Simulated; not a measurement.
BaTiO3, first-principles data

BaTiO3:
```xyz
5
Lattice="3.9719 0.0000 0.0000 0.0000 3.9719 0.0000 0.0000 0.0000 4.1141" Properties=species:S:1:pos:R:3 pbc="T T T"
Ti     1.9859     1.9859     1.8613
Ba     0.0000     0.0000     3.8439
O      1.9859     1.9859     3.6824
O      1.9859     0.0000     1.6953
O      0.0000     1.9859     1.6953
```

Space group P4mm (No. 99); conventional cell a = 3.9719 Å, b = 3.9719 Å, c = 4.1141 Å, α = 90.00°, β = 90.00°, γ = 90.00°.

Method: r²SCAN (plane waves, PAW). Geometry: relaxed at this level of theory. Other levels are named where they apply.

Cell and energy:

```json
{
  "volume_per_atom": "12.98 Å³",
  "density": "5.97 g/cm³",
  "Formation energy from the elements (no fitted shifts)": "-3.38 eV/atom"
}
```

Electronic structure:

```json
{
  "band_gap": "2.23 eV (indirect)",
  "valence_band_maximum": "at A",
  "conduction_band_minimum": "at Γ",
  "smallest_direct_gap_on_the_standard_path": "2.70 eV",
  "electron_effective_mass": "0.46, 0.46, 8.8 mₑ (principal values)",
  "Electron effective mass with spin–orbit coupling": "0.46, 0.46, 8.7 mₑ (principal values)",
  "hole_effective_mass": "0.84, 0.84, 23 mₑ (principal values)",
  "Hole effective mass with spin–orbit coupling": "0.84, 0.84, 23 mₑ (principal values)",
  "HSE06 gap on the r²SCAN cell": "3.31 eV",
  "Gap with spin–orbit coupling": "2.23 eV"
}
```

Mechanics:

```json
{
  "Bulk modulus (Birch–Murnaghan fit)": "111 GPa",
  "Pressure derivative B′": "10.1"
}
```

Dielectric response:

```json
{
  "Electronic dielectric constant ε∞ (DFPT)": "5.69 (xx = yy), 4.98 (zz)",
  "Born charges (a third of the trace)": "Ti +6.29, Ba +2.76, O -3.15 to -2.74 e",
  "Largest static χ(2) component": "23 pm/V"
}
```

Phonons:

```json
{
  "Highest zone-centre frequency (without LO–TO term)": "16.55 THz",
  "zone_centre_stability": "unstable, softest mode 128i cm⁻¹"
}
```

Charges:

```json
{
 "bader_charges": "Ti +2.30, Ba +1.58, O -1.31 to -1.26 e"
}
```

Measured values beside these (the calculation is for a static lattice, so differences also hold thermal and zero-point effects unless the basis says static lattice):

| quantity | measured | r²SCAN | basis and source |
|---|---|---|---|
| gap (eV) | 3.26 | 2.23 (2.23 with spin–orbit coupling); HSE06 3.31 | optical gap; temperature not stated; as given in Jiangang He, Cesare Franchini, Journal of Physics Condensed Matter (2017), arXiv:1706.08159 |

The cell was relaxed with r²SCAN under the symmetry of its start. No spin polarisation was allowed. The references are the lowest solids computed at this level, not always the standard phases (solids in place of the gases). Spin–orbit coupling is left out wherever it is not named.

Potentials: the later of the program's two PAW sets.
